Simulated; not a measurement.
**SiPN (singlet): correlated methods under varied settings at a displaced geometry (v1)**

Aim: run SiPN (singlet) at one geometry under a spread of methods and options, and see what each costs and gives.

The runs use an electronic-structure code, Gaussian basis; the settings change from run to run.

25 further runs of the same task are left out: 8 for a known fault of the program, 8 that didn't finish, 9 set aside as unsound or not needed.

**1. The geometry**

The geometry is a PBE0/def2-TZVP stationary point (not a proven minimum) with its atoms shifted at random (size 0.040 Å).

3 atoms, charge 0, spin multiplicity 1.

Atoms are counted from 1 here; the program's logs count them from 0.

Bond lengths: P1–N2 1.578 Å, N2–Si3 1.676 Å. Angles: P1–N2–Si3 176.9°.

**2. CCSDT(Q) on RHF/6-31G**

Input file in.yaml:

```yaml
crystal:
  periodic: [false, false, false]
  atoms:
    - {symbol: P, position_ang: [-0.015433, -0.009008, 1.609840]}
    - {symbol: N, position_ang: [-0.016266, -0.025151, 0.032387]}
    - {symbol: Si, position_ang: [0.031698, 0.034159, -1.642227]}
basis:
  gaussian: {orbitals: 6-31G}
magnetization: {spin_polarized: false}
correlation: {method: ccsdt_q, electrons: valence}
```

On the command line:

```bash
> dft run in.yaml --threads 1 --pin off --events-out ev --progress --plain --max-ram 2393MiB
```

Standard output (excerpt; [...] marks lines left out):

```text
Functional definition: HF
  name "HF"
  cite "Fock, Z. Phys. 61, 126 (1930) doi:10.1007/BF01340294"
  parent pbe
[...]
722 factors; integrals over basis functions are off by at most 5.5e-8 eV
[...]
mean field -18610.47601725 eV, -683.9223790002 hartree, gradient 3.1e-6 eV, S^2 0.000000; 10 other end points of the search recorded, 0 dependent functions left out; unrestricted orbitals would lower it
determinant -18610.47601725 eV, -683.9223790002 hartree, with singles and doubles -18616.81861642 eV, -684.1554652204 hartree
determinant -18610.47404167 eV, -683.9223063990 hartree, with singles and doubles -18616.81661351 eV, -684.1553916150 hartree
determinant -18610.47601725 eV, -683.9223790002 hartree, with singles and doubles -18616.81796881 eV, -684.1554414214 hartree
determinant -18610.47404167 eV, -683.9223063990 hartree, with singles and doubles -18616.81597884 eV, -684.1553682913 hartree
11 core orbitals not correlated: weight in the atoms' cores, before any rotation towards them, 1.000 or more for the frozen orbitals, at most 0.000 for the correlated occupied ones
reference -18610.47601725 eV, -683.9223790002 hartree; 7, 7 occupied and 17, 17 virtual orbitals, 722 factors
second order -5.98412564 eV of doubles, -0.00000000 eV of singles
cycle   1  -5.79569777 eV  change    1.9e-1 eV  update   1.5e-1
[...]
cycle  25  -6.72728307 eV  change   -1.6e-6 eV  update   9.3e-7
perturbative correction -0.09290885 eV, -0.0034143374 hartree
Total energy: -18617.29620917 eV, -684.1730164305 hartree
```

Run time: 2.7 s. Hardware: 1 thread of Intel Xeon 6975P-C, shared host.

From the report: correlation -6.8202 eV; T1 0.035; largest double amplitude 0.49.

**3. BCCD on UHF/cc-pVDZ**

Changes to in.yaml since step 2:

```diff
@@ -7,4 +7,4 @@
 basis:
-  gaussian: {orbitals: 6-31G}
-magnetization: {spin_polarized: false}
-correlation: {method: ccsdt_q, electrons: valence}
+  gaussian: {orbitals: cc-pVDZ}
+magnetization: {spin_polarized: true, initial_magnetization: 0}
+correlation: {method: bccd, electrons: outside_noble_gas}
```

The command is unchanged.

Standard output (excerpt; [...] marks lines left out):

```text
Functional definition: HF
  name "HF"
  cite "Fock, Z. Phys. 61, 126 (1930) doi:10.1007/BF01340294"
  parent pbe
[...]
513 factors; integrals over basis functions are off by at most 9.0e-4 eV
[...]
mean field -18614.55043844 eV, -684.0721112171 hartree, gradient 9.3e-12 eV, S^2 1.218461; 28 other end points of the search recorded, 0 dependent functions left out
determinant -18614.55043844 eV, -684.0721112171 hartree, with singles and doubles -18624.08845197 eV, -684.4226267493 hartree
determinant -18614.54901303 eV, -684.0720588344 hartree, with singles and doubles -18624.08829947 eV, -684.4226211451 hartree
determinant -18614.49126342 eV, -684.0699365754 hartree, with singles and doubles -18624.12217978 eV, -684.4238662235 hartree
determinant -18613.75814621 eV, -684.0429950149 hartree, with singles and doubles -18623.48998092 eV, -684.4006333439 hartree
[...]
determinant -18614.49126342 eV, -684.0699365754 hartree, with singles and doubles -18624.12918521 eV, -684.4241236684 hartree
determinant -18613.38542482 eV, -684.0292977565 hartree, with singles and doubles -18623.59217678 eV, -684.4043889727 hartree
determinant -18613.38295562 eV, -684.0292070149 hartree, with singles and doubles -18623.58976274 eV, -684.4043002583 hartree
11 core orbitals not correlated: weight in the atoms' cores, before any rotation towards them, 1.000 or more for the frozen orbitals, at most 0.000 for the correlated occupied ones
reference -18614.49126345 eV, -684.0699365763 hartree; 7, 7 occupied and 32, 32 virtual orbitals, 513 factors
second order -8.84384195 eV of doubles, -0.00000000 eV of singles
cycle   1  -9.57763190 eV  change    6.0e-2 eV  update   2.3e-2
[...]
cycle  14  -9.59711068 eV  change   -4.4e-6 eV  update   7.5e-6
WARN: the results are in doubt because among natural orbitals full CI differs from the method by +0.513 eV
Total energy: -18624.08837413 eV, -684.4226238888 hartree
In doubt: among natural orbitals full CI differs from the method by +0.513 eV
```

Wall time 19 s (1 thread of Intel Xeon 6975P-C, shared host).

From the report: ⟨S²⟩ of the determinant 1.131 (pure singlet: 0.00); correlation -9.5971 eV; largest double amplitude 0.11. The determinant is far from a pure spin state, so its energy mixes those of several spin states (harmless only where they are near-degenerate, as at dissociation). Mind the lines of doubt at the end of the log.

**4. CCSD(T) on RHF/6-31G***

Input file in.yaml:

```yaml
crystal:
  periodic: [false, false, false]
  atoms:
    - {symbol: P, position_ang: [-0.015433, -0.009008, 1.609840]}
    - {symbol: N, position_ang: [-0.016266, -0.025151, 0.032387]}
    - {symbol: Si, position_ang: [0.031698, 0.034159, -1.642227]}
basis:
  gaussian: {orbitals: "6-31G*"}
magnetization: {spin_polarized: false}
correlation: {method: ccsd_t, electrons: outside_noble_gas}
scf: {lower_state_search: full}
output: {forces: true}
```

The command is unchanged.

Standard output (excerpt; [...] marks lines left out):

```text
Functional definition: HF
  name "HF"
  cite "Fock, Z. Phys. 61, 126 (1930) doi:10.1007/BF01340294"
  parent pbe
[...]
471 factors; integrals over basis functions are off by at most 1.2e-3 eV
[...]
mean field -18612.53748519 eV, -683.9981365499 hartree, gradient 2.0e-6 eV, S^2 0.000000; 9 other end points of the search recorded, 0 dependent functions left out; unrestricted orbitals would lower it
[...]
determinant -18612.53748519 eV, -683.9981365499 hartree, with singles and doubles -18622.49999395 eV, -684.3642519936 hartree
determinant -18612.53518511 eV, -683.9980520233 hartree, with singles and doubles -18622.49776038 eV, -684.3641699117 hartree
determinant -18612.53748519 eV, -683.9981365499 hartree, with singles and doubles -18622.50191853 eV, -684.3643227209 hartree
determinant -18612.53518511 eV, -683.9980520233 hartree, with singles and doubles -18622.49970455 eV, -684.3642413585 hartree
[...]
unrestricted determinant -18613.63975936 eV, -684.0386443784 hartree, S^2 1.2043
11 core orbitals not correlated: weight in the atoms' cores, before any rotation towards them, 1.000 or more for the frozen orbitals, at most 0.000 for the correlated occupied ones
reference -18612.53748519 eV, -683.9981365499 hartree; 7, 7 occupied and 35, 35 virtual orbitals, 471 factors
second order -9.33093232 eV of doubles, -0.00000000 eV of singles
cycle   1  -9.96443637 eV  change   -3.0e-6 eV  update   2.0e-6
[...]
cycle   9  -9.96443548 eV  change   9.8e-10 eV  update  8.9e-10
perturbative correction -0.56769440 eV, -0.0208623844 hartree
[...]
Total energy: -18623.06961508 eV, -684.3851851842 hartree
Atom 0 at    -0.015433    -0.009008     1.609840 Å, force    -0.022260    -0.032620     0.235743 eV/Å
Atom 1 at    -0.016266    -0.025151     0.032387 Å, force     0.050536     0.074509    -0.486752 eV/Å
Atom 2 at     0.031698     0.034159    -1.642227 Å, force    -0.028275    -0.041889     0.251009 eV/Å
Dipole moment:     0.004496     0.006746    -0.030939 e Å
```

Wall time 11 s (1 thread of Intel Xeon 6975P-C, shared host).

From the report: correlation -10.5321 eV; T1 0.034; largest double amplitude 0.15.

**5. BCCD(T) on UHF/def2-SVP**

Input file in.yaml:

```yaml
crystal:
  periodic: [false, false, false]
  atoms:
    - {symbol: P, position_ang: [-0.015433, -0.009008, 1.609840]}
    - {symbol: N, position_ang: [-0.016266, -0.025151, 0.032387]}
    - {symbol: Si, position_ang: [0.031698, 0.034159, -1.642227]}
basis:
  gaussian: {orbitals: def2-SVP}
magnetization: {spin_polarized: true, initial_magnetization: 0}
correlation: {method: bccd_t, electrons: valence}
output: {forces: true}
```

Same command.

Standard output (excerpt; [...] marks lines left out):

```text
Functional definition: HF
  name "HF"
  cite "Fock, Z. Phys. 61, 126 (1930) doi:10.1007/BF01340294"
  parent pbe
[...]
464 factors; integrals over basis functions are off by at most 1.2e-3 eV
[...]
mean field -18607.85807872 eV, -683.8261715338 hartree, gradient 1.2e-10 eV, S^2 1.209966; 28 other end points of the search recorded, 0 dependent functions left out
determinant -18607.85807872 eV, -683.8261715338 hartree, with singles and doubles -18617.27049440 eV, -684.1720714300 hartree
determinant -18607.85669502 eV, -683.8261206839 hartree, with singles and doubles -18617.27032750 eV, -684.1720652967 hartree
determinant -18607.79828615 eV, -683.8239741974 hartree, with singles and doubles -18617.30408639 eV, -684.1733059129 hartree
determinant -18607.06879803 eV, -683.7971660035 hartree, with singles and doubles -18616.65840125 eV, -684.1495774215 hartree
[...]
reference -18607.79828617 eV, -683.8239741980 hartree; 7, 7 occupied and 32, 32 virtual orbitals, 464 factors
second order -8.71074408 eV of doubles, -0.00000000 eV of singles
cycle   1  -9.45179313 eV  change    6.2e-2 eV  update   2.4e-2
[...]
cycle  17  -9.47073700 eV  change    6.3e-7 eV  update   1.7e-6
perturbative correction -0.59641468 eV, -0.0219178351 hartree
WARN: the results are in doubt because among natural orbitals full CI differs from the method by +0.680 eV
[...]
Total energy: -18617.86543784 eV, -684.1939351983 hartree
Atom 0 at    -0.015433    -0.009008     1.609840 Å, force    -0.031463    -0.038279     1.165143 eV/Å
Atom 1 at    -0.016266    -0.025151     0.032387 Å, force     0.089396     0.119840    -2.132795 eV/Å
Atom 2 at     0.031698     0.034159    -1.642227 Å, force    -0.057932    -0.081561     0.967652 eV/Å
Dipole moment:     0.008068     0.012279    -0.036894 e Å
In doubt: among natural orbitals full CI differs from the method by +0.680 eV
```

Run time: 20 s. Hardware: 1 thread of Intel Xeon 6975P-C, shared host.

From the report: ⟨S²⟩ of the determinant 1.120 (pure singlet: 0.00); correlation -10.0672 eV; largest double amplitude 0.11. The determinant is far from a pure spin state, so its energy mixes those of several spin states (harmless only where they are near-degenerate, as at dissociation). Mind the lines of doubt at the end of the log.

**6. CASSCF(2,5)/cc-pVDZ**

Input file in.yaml:

```yaml
crystal:
  periodic: [false, false, false]
  atoms:
    - {symbol: P, position_ang: [-0.015433, -0.009008, 1.609840]}
    - {symbol: N, position_ang: [-0.016266, -0.025151, 0.032387]}
    - {symbol: Si, position_ang: [0.031698, 0.034159, -1.642227]}
basis:
  gaussian: {orbitals: cc-pVDZ, point_charges: [{charge: 0.50, position_ang: [3.814, 0.614, -0.420]}]}
correlation: {active_space: {window: {electrons: 2, orbitals: 5}, states: [{multiplicity: 1, weights: [1, 1, 0.5, 0.5]}, {multiplicity: 3, weights: [1]}], root: 3}}
```

Same command.

Standard output (excerpt; [...] marks lines left out):

```text
Functional definition: HF
  name "HF"
  cite "Fock, Z. Phys. 61, 126 (1930) doi:10.1007/BF01340294"
  parent pbe
[...]
932 factors; integrals over basis functions are off by at most 1.8e-7 eV
[...]
mean field -18613.50378144 eV, -684.0336472817 hartree, gradient 3.2e-6 eV, S^2 0.000000; 7 other end points of the search recorded, 0 dependent functions left out
reference -18613.50378144 eV, -684.0336472817 hartree; 18, 18 occupied and 32, 32 virtual orbitals, 932 factors
state -18614.17625443 eV, -684.0583602085 hartree
state -18614.13886537 eV, -684.0569861858 hartree
state -18613.75705278 eV, -684.0429548321 hartree
state -18612.81954136 eV, -684.0085019229 hartree
state -18614.54494339 eV, -684.0719092780 hartree
Total energy: -18612.81954136 eV, -684.0085019229 hartree
```

Run time: 2.7 s. Hardware: 1 thread of Intel Xeon 6975P-C, shared host.

From the report: 25 determinants; active occupations (of the averaged states) 0.93, 0.81, 0.14, 0.12, 0.00.

**7. MP2 on UHF/6-31G**

Input file in.yaml:

```yaml
crystal:
  periodic: [false, false, false]
  atoms:
    - {symbol: P, position_ang: [-0.015433, -0.009008, 1.609840]}
    - {symbol: N, position_ang: [-0.016266, -0.025151, 0.032387]}
    - {symbol: Si, position_ang: [0.031698, 0.034159, -1.642227]}
basis:
  gaussian: {orbitals: 6-31G}
magnetization: {spin_polarized: true, initial_magnetization: 0}
correlation: {method: mp2, electrons: valence}
scf: {lower_state_search: full}
output: {forces: true}
```

Launched as before.

Standard output (excerpt; [...] marks lines left out):

```text
Functional definition: HF
  name "HF"
  cite "Fock, Z. Phys. 61, 126 (1930) doi:10.1007/BF01340294"
  parent pbe
[...]
412 factors; integrals over basis functions are off by at most 9.2e-5 eV
[...]
mean field -18611.42666755 eV, -683.9573147542 hartree, gradient 2.5e-10 eV, S^2 1.189613; 25 other end points of the search recorded, 0 dependent functions left out
11 core orbitals not correlated: weight in the atoms' cores, before any rotation towards them, 1.000 or more for the frozen orbitals, at most 0.000 for the correlated occupied ones
reference -18611.42666755 eV, -683.9573147542 hartree; 7, 7 occupied and 17, 17 virtual orbitals, 412 factors
second order -5.06842173 eV of doubles, -0.00000000 eV of singles
[...]
Total energy: -18616.49508927 eV, -684.1435758172 hartree
Atom 0 at    -0.015433    -0.009008     1.609840 Å, force    -0.042683    -0.036282     3.243924 eV/Å
Atom 1 at    -0.016266    -0.025151     0.032387 Å, force     0.150329     0.183128    -5.542195 eV/Å
Atom 2 at     0.031698     0.034159    -1.642227 Å, force    -0.107646    -0.146846     2.298271 eV/Å
Dipole moment:     0.017446     0.024691    -0.277638 e Å
```

It took 4.6 s on 1 thread of Intel Xeon 6975P-C, shared host.

From the report: ⟨S²⟩ of the determinant 1.190 (pure singlet: 0.00). The determinant is far from a pure spin state, so its energy mixes those of several spin states (harmless only where they are near-degenerate, as at dissociation).

**8. CCSDT on UHF/STO-3G**

Changes to in.yaml since step 7:

```diff
@@ -7,6 +7,4 @@
 basis:
-  gaussian: {orbitals: 6-31G}
+  gaussian: {orbitals: STO-3G}
 magnetization: {spin_polarized: true, initial_magnetization: 0}
-correlation: {method: mp2, electrons: valence}
-scf: {lower_state_search: full}
-output: {forces: true}
+correlation: {method: ccsdt, electrons: all}
```

The command is unchanged.

Standard output (excerpt; [...] marks lines left out):

```text
Functional definition: HF
  name "HF"
  cite "Fock, Z. Phys. 61, 126 (1930) doi:10.1007/BF01340294"
  parent pbe
[...]
395 factors; integrals over basis functions are off by at most 2.7e-8 eV
[...]
mean field -18399.64790779 eV, -676.1745888821 hartree, gradient 1.6e-10 eV, S^2 1.347755; 27 other end points of the search recorded, 0 dependent functions left out
determinant -18399.64790779 eV, -676.1745888821 hartree, with singles and doubles -18404.02048828 eV, -676.3352782513 hartree
determinant -18399.64612366 eV, -676.1745233164 hartree, with singles and doubles -18404.02020941 eV, -676.3352680029 hartree
determinant -18399.38744415 eV, -676.1650170196 hartree, with singles and doubles -18404.06269473 eV, -676.3368293097 hartree
determinant -18398.85261902 eV, -676.1453625588 hartree, with singles and doubles -18403.71892836 eV, -676.3241961286 hartree
[...]
determinant -18398.85259449 eV, -676.1453616575 hartree, with singles and doubles -18404.15671955 eV, -676.3402846581 hartree
determinant -18398.85181467 eV, -676.1453329996 hartree, with singles and doubles -18404.15614234 eV, -676.3402634458 hartree
determinant -18398.74325407 eV, -676.1413434708 hartree, with singles and doubles -18404.16008621 eV, -676.3404083805 hartree
determinant -18398.74173957 eV, -676.1412878141 hartree, with singles and doubles -18404.15965873 eV, -676.3403926708 hartree
reference -18399.38744416 eV, -676.1650170201 hartree; 18, 18 occupied and 5, 5 virtual orbitals, 395 factors
second order -4.03897729 eV of doubles, -0.00000000 eV of singles
cycle   1  -3.98094925 eV  change    5.8e-2 eV  update   1.4e-1
[...]
cycle  30  -5.36191272 eV  change   -1.4e-6 eV  update   2.9e-7
WARN: the results are in doubt because among natural orbitals full CI differs from the method by +0.893 eV
Total energy: -18404.74935688 eV, -676.3620636781 hartree
In doubt: among natural orbitals full CI differs from the method by +0.893 eV
```

Run time: 14 s. Hardware: 1 thread of Intel Xeon 6975P-C, shared host.

From the report: ⟨S²⟩ of the determinant 1.198 (pure singlet: 0.00); correlation -5.3619 eV; T1 0.027; largest double amplitude 0.85. The determinant is far from a pure spin state, so its energy mixes those of several spin states (harmless only where they are near-degenerate, as at dissociation). The program marks this result as in doubt; its last lines say why.

**9. HF/def2-mTZVP**

Input file in.yaml:

```yaml
crystal:
  periodic: [false, false, false]
  atoms:
    - {symbol: P, position_ang: [-0.015433, -0.009008, 1.609840]}
    - {symbol: N, position_ang: [-0.016266, -0.025151, 0.032387]}
    - {symbol: Si, position_ang: [0.031698, 0.034159, -1.642227]}
basis:
  gaussian: {orbitals: def2-mTZVP}
magnetization: {spin_polarized: false}
hamiltonian: {xc: hf}
accuracy: high
scf: {lower_state_search: off}
output: {forces: true, orbitals: {seedname: orbitals}}
```

Launched as before.

Standard output (excerpt; [...] marks lines left out):

```text
Functional definition: HF
  name "HF"
  cite "Fock, Z. Phys. 61, 126 (1930) doi:10.1007/BF01340294"
  parent pbe
[...]
1015 factors; integrals over basis functions are off by at most 3.7e-9 eV
[...]
mean field -18614.09866470 eV, -684.0555088387 hartree, gradient 1.6e-8 eV, S^2 0.000000; 0 other end points of the search recorded, 0 dependent functions left out
[...]
reference -18614.09866470 eV, -684.0555088387 hartree; 18, 18 occupied and 45, 45 virtual orbitals, 1015 factors
Total energy: -18614.09866470 eV, -684.0555088387 hartree
Atom 0 at    -0.015433    -0.009008     1.609840 Å, force    -0.021426    -0.035829    -0.244208 eV/Å
Atom 1 at    -0.016266    -0.025151     0.032387 Å, force     0.133964     0.181577    -2.984502 eV/Å
Atom 2 at     0.031698     0.034159    -1.642227 Å, force    -0.112538    -0.145748     3.228711 eV/Å
Dipole moment:     0.014214     0.018683    -0.378631 e Å
Checks for a lower state left out: stability, starts, cluster_reference, orbital_swaps, neighbouring_geometries, increment
```

Run time: 0.75 s. Hardware: 1 thread of Intel Xeon 6975P-C, shared host.

**10. BCCD(T) on UHF/6-31G***

Input file in.yaml:

```yaml
crystal:
  periodic: [false, false, false]
  atoms:
    - {symbol: P, position_ang: [-0.015433, -0.009008, 1.609840]}
    - {symbol: N, position_ang: [-0.016266, -0.025151, 0.032387]}
    - {symbol: Si, position_ang: [0.031698, 0.034159, -1.642227]}
basis:
  gaussian: {orbitals: "6-31G*"}
magnetization: {spin_polarized: true, initial_magnetization: 0}
correlation: {method: bccd_t, electrons: outside_noble_gas}
scf: {omitted_lower_state_checks: [cluster_reference]}
```

Same command.

Standard output (excerpt; [...] marks lines left out):

```text
Functional definition: HF
  name "HF"
  cite "Fock, Z. Phys. 61, 126 (1930) doi:10.1007/BF01340294"
  parent pbe
[...]
471 factors; integrals over basis functions are off by at most 1.2e-3 eV
[...]
mean field -18613.63976345 eV, -684.0386445287 hartree, gradient 1.2e-10 eV, S^2 1.204275; 23 other end points of the search recorded, 0 dependent functions left out
11 core orbitals not correlated: weight in the atoms' cores, before any rotation towards them, 1.000 or more for the frozen orbitals, at most 0.000 for the correlated occupied ones
reference -18613.63976345 eV, -684.0386445287 hartree; 7, 7 occupied and 35, 35 virtual orbitals, 471 factors
second order -8.28280310 eV of doubles, -0.00000000 eV of singles
cycle   1  -8.63902042 eV  change   -3.6e-1 eV  update   1.3e-1
[...]
cycle  21  -9.36095818 eV  change    1.5e-5 eV  update   6.9e-6
perturbative correction -0.58328358 eV, -0.0214352762 hartree
WARN: the results are in doubt because among natural orbitals full CI differs from the method by +0.592 eV
Total energy: -18623.58400521 eV, -684.4040886730 hartree
In doubt: among natural orbitals full CI differs from the method by +0.592 eV
Checks for a lower state left out: cluster_reference
```

It took 10 s on 1 thread of Intel Xeon 6975P-C, shared host.

From the report: ⟨S²⟩ of the determinant 1.204 (pure singlet: 0.00); correlation -9.9442 eV; largest double amplitude 0.12. The determinant is far from a pure spin state, so its energy mixes those of several spin states (harmless only where they are near-degenerate, as at dissociation). Mind the lines of doubt at the end of the log.

**11. The runs in one table**

 † marks a result that the program doubts.

```csv
level,correlated,functions,energy (eV),time
CCSDT(Q) on RHF/6-31G,valence,35,-18617.2962,2.7 s
BCCD on UHF/cc-pVDZ †,outside noble gas,50,-18624.0884,19 s
CCSD(T) on RHF/6-31G*,outside noble gas,53,-18623.0696,11 s
BCCD(T) on UHF/def2-SVP †,valence,50,-18617.8654,20 s
"CASSCF(2,5)/cc-pVDZ (excited root 3 of an average, beside a point charge)",,50,-18612.8195,2.7 s
MP2 on UHF/6-31G,valence,35,-18616.4951,4.6 s
CCSDT on UHF/STO-3G †,all,23,-18404.7494,14 s
HF/def2-mTZVP,,63,-18614.0987,0.75 s
BCCD(T) on UHF/6-31G* †,outside noble gas,53,-18623.5840,10 s
```

**12. Outcome**

```
quantity                            value
    runs                                9
quickest            HF/def2-mTZVP, 0.75 s
 slowest  BCCD(T) on UHF/def2-SVP †, 20 s
```

What this shows: Total energies in different bases, with other cores or another treatment of relativity can't be set against each other. BCCD(T) on UHF/def2-SVP † took 27 times as long as HF/def2-mTZVP; the jobs differ in more than the method.
